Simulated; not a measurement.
Lattice constant a (Å) along a series of related solids, from B3LYP (VWN-RPA form) (plane waves, PAW).

| solid | B3LYP (VWN-RPA form) | measured |
|---|---|---|
| bcc Mo | 3.174 | 3.141 |
| fcc Rh | 3.845 | 3.794 |
| fcc Pd | 3.988 | 3.876 |
| fcc Ag | 4.231 | 4.062 |

B3LYP (VWN-RPA form) less measured, from the printed values: bcc Mo +1.05 %, fcc Rh +1.34 %, fcc Pd +2.89 %, fcc Ag +4.16 %.

A member of the series is missing where a level wasn't run or failed, where a doubt is noted on the run or the magnetic state, for phases of high temperature or layered ones, and where values are held back for tests.

The program's runs of these crystals have no spin polarisation. Meta-GGA and hybrid levels favour moments, which can bear on fcc Rh, fcc Pd.

Caveats: the cell volume of fcc Ag is over a tenth larger than measured, in the same fcc structure, so this is a miss of the level and not another phase. The program's density-functional and Hartree–Fock values are scalar-relativistic unless marked +SOC, with PAW data made under PBE.

Measured values are for low temperature or corrected to a static lattice. References as tabulated in Mejia-Rodriguez and Trickey (2018), arXiv:1807.09216.

The program is a quantum-chemistry and plane-wave code.
